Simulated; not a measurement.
CaCl₂ (Pnnm, No. 58) was calculated with PBEsol (plane waves, PAW).

Settings: plane-wave cutoff 500 eV, 8×6×6 k mesh (along the axes of the cell as run), gaussian smearing 0.02 eV, scalar-relativistic PAW data made under PBE.

Cell (relaxed at this level):

```yaml
crystal:
  lattice:
    - [4.13043, 0.00000, 0.00000]
    - [0.00000, 6.31345, 0.00000]
    - [0.00000, 0.00000, 6.37626]
  atoms:
    - { symbol: Ca, position: [0.00000, 0.00000, 0.00000] }
    - { symbol: Ca, position: [0.50000, 0.50000, 0.50000] }
    - { symbol: Cl, position: [0.00000, 0.29615, 0.31034] }
    - { symbol: Cl, position: [0.50000, 0.79615, 0.18966] }
    - { symbol: Cl, position: [0.50000, 0.20385, 0.81034] }
    - { symbol: Cl, position: [0.00000, 0.70385, 0.68966] }
```

Predict the band gap.


- band gap = 5.25 eV (on the SCF k mesh)

Measured, for comparison: band gap 6.9 eV (temperature not stated, no zero-point or thermal correction; as tabulated in Aguado et al. (1999), arXiv:cond-mat/9901145). Computed (rounded) less measured: band gap -1.65 eV.

Static lattice: no zero-point or thermal effects.
